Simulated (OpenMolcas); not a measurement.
**B3PW91/def2-SV(P) run of CH3Cl (chloromethane)**

What is the vertical electron affinity of CH3Cl (chloromethane) at B3PW91/def2-SV(P)? 

The results are computed with OpenMolcas 26.06.

**Measured values to compare with.**

NIST CCCBDB quotes, for the gas: dipole moment 1.87 D.

The runs below are set against these values where they give the same quantity.

### Step 1. The system as given

CH3Cl: 5 atoms, total charge 0, spin state singlet. SMILES: `CCl`. Geometry: relaxed at PBE0-D4/def2-TZVP.

Bond lengths: C1–Cl2 1.773 Å, C1–H3 1.087 Å, C1–H4 1.088 Å, C1–H5 1.088 Å. Angles: Cl2–C1–H3 108.7°, Cl2–C1–H4 108.7°, Cl2–C1–H5 108.6°, H3–C1–H4 110.3°, H3–C1–H5 110.3°, H4–C1–H5 110.3°.

### Step 2. A single-point energy at B3PW91/def2-SV(P)

coord.xyz

```xyz
5

C     -0.120900     0.010000     0.051300
Cl     1.469400    -0.290800    -0.672500
H     -0.284800    -0.715400     0.844700
H     -0.880000    -0.097100    -0.720100
H     -0.133800     1.019700     0.455100
```

job.input

```
* CH3Cl Kohn-Sham DFT
>>> EXPORT MOLCAS_PRINT=2
&GATEWAY
BasLib
$CurrDir
Coord
coord.xyz
Basis
def2-SVP
Group
NoSym
&SEWARD
&SCF
KSDFT
HYB_GGA_XC_B3PW91
PrOrbitals
0
```

The basis set def2-SV(P) is read from a file made from the Basis Set Exchange's data (not shown).

The run is started by

```bash
$ export MOLCAS_MEM=1860
$ pymolcas job.input > job.log
```

Log:

```text
--- Start Module: gateway ---
[...]
--- Stop Module: gateway /rc=_RC_ALL_IS_WELL_ ---
--- Start Module: seward ---
[...]
      Basis functions           38
--- Stop Module: seward /rc=_RC_ALL_IS_WELL_ ---
--- Start Module: scf ---
[...]
       Convergence after  10 Iterations
[...]
::    Total KS-DFT energy                            -499.8747832969
[...]
      Total spin, S                                     0.0000000000
[...]
      Total electronic charge=   26.000000
      Total            charge=   -0.000000
[...]
      Dipole Moment (debye):
      Origin of the operator (angstrom)=    0.9726   -0.1968   -0.4464
                   X= -1.6776E+00               Y=  3.1739E-01               Z=  7.6354E-01           Total=  1.8704E+00
      Quadrupole Moment (debye*angstrom):
[...]
--- Stop Module: scf /rc=_RC_ALL_IS_WELL_ ---
[...]
```

Run time: 3.3 s. Hardware: 1 thread of Arm Neoverse V1, shared host; peak memory 0.37 GiB.

### Step 3. The doublet anion at the same level

coord.xyz is that of step 2.

job.inp

```
* CH3Cl Kohn-Sham DFT
&GATEWAY
BasLib=$CurrDir
Coord=coord.xyz
Basis=def2-SVP
Group=NoSym
&SEWARD
&SCF
UHF
Charge=-1
Spin=2
KSDFT=HYB_GGA_XC_B3PW91
PrOrbitals=0
```

The basis set def2-SV(P) is read from a file made from the Basis Set Exchange's data (not shown).

The run is started by

```bash
$ export MOLCAS_MEM=1860
$ pymolcas job.inp > job.log
```

Log:

```text
--- Start Module: gateway ---
[...]
--- Stop Module: gateway /rc=_RC_ALL_IS_WELL_ ---
--- Start Module: seward ---
[...]
      Basis functions           38
--- Stop Module: seward /rc=_RC_ALL_IS_WELL_ ---
--- Start Module: scf ---
[...]
       Convergence after  16 Iterations
[...]
::    Total KS-DFT energy                            -499.7503090001
[...]
      Total spin, S                                     0.5005668144
[...]
      Total electronic charge=   27.000000
      Total            charge=   -1.000000
[...]
      Dipole Moment (debye):
      Origin of the operator (angstrom)=    0.9726   -0.1968   -0.4464
                   X=  3.7961E+00               Y= -7.1821E-01               Z= -1.7272E+00           Total=  4.2320E+00
      Center of Charge (angstrom)
[...]
--- Stop Module: scf /rc=_RC_ALL_IS_WELL_ ---
[...]
```

Run time: 5.1 s. Hardware: 1 thread of Arm Neoverse V1, shared host; peak memory 0.37 GiB.

### Step 4. What came out

At B3PW91/def2-SV(P):

| quantity | value |
| --- | --- |
| singlet CH3Cl: total energy | -499.87478 Eh |
| singlet CH3Cl: dipole moment | 1.87 D |
| singlet CH3Cl: HOMO energy | -7.95 eV |
| singlet CH3Cl: LUMO energy | 1.24 eV |
| singlet CH3Cl: HOMO–LUMO gap | 9.19 eV |
| doublet anion: total energy | -499.75031 Eh |
| doublet anion: HOMO energy (highest over α and β) | 5.39 eV |
| doublet anion: LUMO energy (lowest over α and β) | 7.49 eV |
| doublet anion: ⟨S²⟩ | 0.751 |
| vertical electron affinity (to the doublet anion) | -3.387 eV |

**Reading.** The anion lies 3.39 eV (327 kJ/mol) above the neutral: the electron isn't bound at this level, and such a value depends on the basis. Without diffuse functions anions come out too high. At B3PW91/def2-SV(P): The measured dipole moment is 1.87 D (NIST CCCBDB); the computed value is within 0.01 D. The HOMO (doublet anion) lies at positive energy, 5.39 eV; only total energies tell whether the electron is bound.
